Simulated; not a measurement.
Sc (hcp (Mg type)): measured values beside static-lattice DFT from the program (plane waves, PAW), each functional on its own relaxed cell. The r²SCAN runs are ferromagnetic (1.37 μB per two-atom cell) and the PBE runs non-magnetic; real scandium is paramagnetic, without ordered moments.

Basis and source of the measured values:
- V: static lattice; 0 K; as given in K. Lejaeghere, V. Van Speybroeck, G. Van Oost et al., Critical reviews in solid state and materials sciences (2013), arXiv:1204.2733
- B₀: static lattice; 0 K; zero-point energy and finite temperature contributions removed; sources disagree; as given in Vázquez-Parga, Fernández-Martínez, Viñes, J. Chem. Theory Comput. (2023), doi:10.1021/acs.jctc.3c00612
- C11, C13, C33, C44: temperature not stated; as given in Michael J. Mehl, Dimitrios A. Papaconstantopoulos, Physical review. B, Condensed matter (1996), arXiv:mtrl-th/9602003

```tsv
quantity	measured	PBE	r²SCAN
V (Å³/atom)	24.77	24.64	(withheld)
B₀ (GPa)	55.6	54.1	(withheld)
C11 (GPa)	99.0	–	(withheld)
C13 (GPa)	29.0	–	(withheld)
C33 (GPa)	107	–	(withheld)
C44 (GPa)	28.0	–	(withheld)
```

### Question
Complete the blanks.

### Answer

- V (Å³/atom), r²SCAN: 24.99
- B₀ (GPa), r²SCAN: 56.8
- C11 (GPa), r²SCAN: 106
- C13 (GPa), r²SCAN: 23.1
- C33 (GPa), r²SCAN: 120
- C44 (GPa), r²SCAN: 34.9

Errors where the measurement is reduced to the static lattice: V: PBE -0.5 %, r²SCAN 0.9 %.

Where the basis is not the static lattice, differences also hold thermal and zero-point effects, which the calculations leave out.

The ferromagnetic order under r²SCAN is not that of real scandium, so the r²SCAN column's differences from measurement also hold the effect of this false moment. Began spin-polarised and lost the moments: Sc, hcp (Mg type) with PBE. All cells were relaxed under the symmetry of their starts (and spin orders); stability against distortions was not tested throughout.

Potentials: the earlier of the program's two PAW sets. The files were generated under PBE; for other functionals the program regenerates the frozen cores, and for LDA and PBEsol the local potential too.

The program is a plane-wave DFT code.
